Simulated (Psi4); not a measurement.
# USVWN5/aug-cc-pVTZ run of NH (SMILES [NH])

What is the vertical ionisation energy of NH at USVWN5/aug-cc-pVTZ? 

The results are computed with Psi4 1.11.

**What is known from experiment.**

Q: What is the bond length?
A: The isotope-independent Born–Oppenheimer equilibrium distance is 103.606721 ± 0.000013 pm, derived from a Dunham analysis of rotational and ro-vibrational data for NH, ¹⁵NH, ND and ¹⁵ND [1].

Q: What are the rotational constants of ¹⁵ND?
A: Millimetre and submillimetre-wave spectroscopy of a discharge in ¹⁵N₂, D₂ and argon, in a cell cooled by liquid nitrogen, gives B₀ = 261083.4809 ± 0.0096 MHz and B₁ = 253597.797 ± 0.024 MHz, with 1σ statistical errors [1]. Zero-point motion places B₀ about 1.4 % below the equilibrium constant, as half the step from B₀ to B₁ shows.

Q: How large is the spin-spin splitting?
A: For ¹⁵ND in v = 0, the same spectra give the electron spin-spin parameter λ₀ = 27544.852 ± 0.022 MHz [1]; the zero-field splitting D is 2λ.

Q: What are the hyperfine constants?
A: In v = 0 of ¹⁵ND, the Fermi contact constants b_F are −26.519 ± 0.020 MHz for ¹⁵N and −10.062 ± 0.021 MHz for D, and the dipolar constants c are 95.154 ± 0.056 MHz and 14.236 ± 0.078 MHz [1]. The deuterium quadrupole coupling eQq is 0.271 ± 0.093 MHz [1], so its 1σ error is about a third of the value.

Q: Where does NH emit?
A: A peak at 336.0 nm in the optical emission of an Ar/H₂/N₂ hollow cathode discharge is attributed, with reference to earlier work, to the A ³Π–X ³Σ⁻ band [2]. It is the position of an emission band, not a vertical excitation energy.

Sources

[1] "The rotational spectrum of $^{15}$ND. Isotopic-independent Dunham-type analysis of the imidogen radical" (2018, arXiv:1811.02370)
[2] "Generation of Ammonia in a Pulsed Hollow Cathode Discharge Operated in an Ar/H2/N2 Gas Mixture Detected by Fourier Transform Infrared" (2024, doi:10.1021/acssuschemeng.4c08054)

The runs below aren't set against these values.

## (1) The molecule

NH has 2 atoms, charge 0, and is taken as a triplet. SMILES: `[NH]`. The bond length is the measured one.

Bond lengths: N1–H2 1.036 Å.

## (2) Energy and gradient at USVWN5/aug-cc-pVTZ

input.inp reads:

```
memory 1600 mb

molecule m {
  0 3
  N      0.000000     0.000000     0.000000
  H      0.000000     0.000000     1.036210
  symmetry c1
  no_reorient
  no_com
}

set {
  basis                aug-cc-pVTZ
  reference            uks
  puream               true
  e_convergence        1e-09
  d_convergence        1e-08
  scf_type             pk
  dft_radial_points    99
  dft_spherical_points 590
  maxiter              100
}

result, w = gradient('scf', dft_functional={"name": "SVWN5", "x_functionals": {"LDA_X": {}}, "c_functionals": {"LDA_C_VWN": {}}}, return_wfn=True)
```

The run is started by

```
$ psi4 -n 1 input.inp input.out
```

input.out:

```text
[...]
  Running in c1 symmetry.
[...]
  Nuclear repulsion =    3.574797072687968
[...]
  Multiplicity = 3
[...]
  Nalpha       = 5
  Nbeta        = 3
[...]
    Number of basis functions: 69
[...]
   @UKS iter   1:   -54.70055142331235   -3.53509e-01   5.32622e-03 ADIIS/DIIS
[...]
   @UKS iter   9:   -54.76273026694633   -3.03402e-12   6.53017e-09 DIIS
[...]
   @S^2 Observed:                2.005263036E+00
[...]
    Orbital Energies [Eh]
    ---------------------
    Alpha Occupied:
       1A    -13.953771     2A     -0.764718     3A     -0.364702
       4A     -0.293058     5A     -0.293058
    Alpha Virtual:
       6A     -0.021182     7A      0.064664     8A      0.069626
       9A      0.069626    10A      0.085957    11A      0.140574
      12A      0.177660    13A      0.177660    14A      0.297056
      15A      0.310124    16A      0.310124    17A      0.373778
      18A      0.418491    19A      0.418491    20A      0.557131
      21A      0.557131    22A      0.579281    23A      0.605918
      24A      0.750314    25A      0.750314    26A      0.771884
[...]
  @UKS Final Energy:   -54.76273026694633
   => Energetics <=
    Nuclear Repulsion Energy =              3.5747970726879683
    One-Electron Energy =                 -81.5555461615466584
    Two-Electron Energy =                  29.8824291213501390
    DFT Exchange-Correlation Energy =      -6.6644102994377814
    Empirical Dispersion Energy =           0.0000000000000000
    VV10 Nonlocal Energy =                  0.0000000000000000
    Total Energy =                        -54.7627302669463276
[...]
 Multipole Moments:
 ------------------------------------------------------------------------------------
     Multipole            Electronic (a.u.)      Nuclear  (a.u.)        Total (a.u.)
 ------------------------------------------------------------------------------------
 L = 1.  Multiply by 2.5417464519 to convert [e a0] to [Debye]
 Dipole X            :          0.0000000            0.0000000            0.0000000
 Dipole Y            :          0.0000000            0.0000000            0.0000000
 Dipole Z            :         -1.3549623            1.9581531            0.6031908
 Magnitude           :                                                    0.6031908
[...]
  -Total Gradient:
     Atom            X                  Y                   Z
    ------   -----------------  -----------------  -----------------
       1        0.000000000000    -0.000000000000     0.013560649057
       2        0.000000000000     0.000000000000    -0.013560664440
[...]
```

It took 3.9 s on 1 thread of Intel Xeon 6975P-C (Granite Rapids), shared host; peak memory 0.33 GiB.

## (3) The doublet cation: the energy at USVWN5/aug-cc-pVTZ

job.dat reads:

```
memory 1.6 GB

molecule mol {
  1 2
  N      0.000000     0.000000     0.000000
  H      0.000000     0.000000     1.036210
  units angstrom
  symmetry c1
  no_reorient
  no_com
}

set globals {
  basis                aug-cc-pVTZ
  reference            uks
  puream               true
  e_convergence        1e-09
  d_convergence        1e-08
  scf_type             pk
  dft_radial_points    99
  dft_spherical_points 590
  maxiter              100
}

energy("scf", dft_functional={"name": "SVWN5", "x_functionals": {"LDA_X": {}}, "c_functionals": {"LDA_C_VWN": {}}})
print_variables()
```

The run is started by

```
$ psi4 -n 1 job.dat job.out
```

job.out:

```text
[...]
  Running in c1 symmetry.
[...]
  Nuclear repulsion =    3.574797072687968
[...]
  Multiplicity = 2
[...]
  Nalpha       = 4
  Nbeta        = 3
[...]
    Number of basis functions: 69
[...]
   @UKS iter   1:   -54.24190083256631    1.05142e-01   1.63369e-03 DIIS/ADIIS
[...]
   @UKS iter   8:   -54.24865943033060   -1.61720e-11   3.46055e-09 DIIS
[...]
   @S^2 Observed:                7.516159182E-01
[...]
    Orbital Energies [Eh]
    ---------------------
    Alpha Occupied:
       1A    -14.522462     2A     -1.225854     3A     -0.803197
       4A     -0.747684
    Alpha Virtual:
       5A     -0.743257     6A     -0.286748     7A     -0.151160
       8A     -0.134896     9A     -0.132551    10A     -0.101138
      11A     -0.050130    12A     -0.041753    13A     -0.041584
      14A      0.040961    15A      0.043411    16A      0.082025
      17A      0.142429    18A      0.168240    19A      0.168469
      20A      0.267367    21A      0.270071    22A      0.304156
      23A      0.335492    24A      0.484044    25A      0.484882
[...]
  @UKS Final Energy:   -54.24865943033060
   => Energetics <=
    Nuclear Repulsion Energy =              3.5747970726879683
    One-Electron Energy =                 -77.6227475337574475
    Two-Electron Energy =                  26.0733578346505794
    DFT Exchange-Correlation Energy =      -6.2740668039117109
    Empirical Dispersion Energy =           0.0000000000000000
    VV10 Nonlocal Energy =                  0.0000000000000000
    Total Energy =                        -54.2486594303306049
[...]
 Multipole Moments:
 ------------------------------------------------------------------------------------
     Multipole            Electronic (a.u.)      Nuclear  (a.u.)        Total (a.u.)
 ------------------------------------------------------------------------------------
 L = 1.  Multiply by 2.5417464519 to convert [e a0] to [Debye]
 Dipole X            :         -0.0000000            0.0000000           -0.0000000
 Dipole Y            :          0.0000000            0.0000000            0.0000000
 Dipole Z            :         -1.0517048            1.9581531            0.9064483
 Magnitude           :                                                    0.9064483
[...]
```

Run time: 2.6 s. Hardware: 1 thread of Intel Xeon 6975P-C (Granite Rapids), shared host; peak memory 0.33 GiB.

## (4) What came out

At USVWN5/aug-cc-pVTZ:

| quantity | value |
| --- | --- |
| triplet NH: total energy | -54.76273 Eh |
| triplet NH: dipole moment | 1.53 D |
| triplet NH: HOMO energy (highest over α and β) | -7.97 eV |
| triplet NH: LUMO energy (lowest over α and β) | -4.86 eV |
| triplet NH: ⟨S²⟩ | 2.005 |
| triplet NH: largest force on an atom | 0.697 eV/Å |
| doublet cation: total energy | -54.24866 Eh |
| doublet cation: HOMO energy (highest over α and β) | -20.35 eV |
| doublet cation: LUMO energy (lowest over α and β) | -20.23 eV |
| doublet cation: ⟨S²⟩ | 0.752 |
| vertical ionisation energy (to the doublet cation) | 13.989 eV |

What this shows: The vertical ionisation energy comes to 13.99 eV (323 kcal/mol). The largest force (triplet NH) is 0.70 eV/Å: the shape isn't a stationary point for this species at this level.
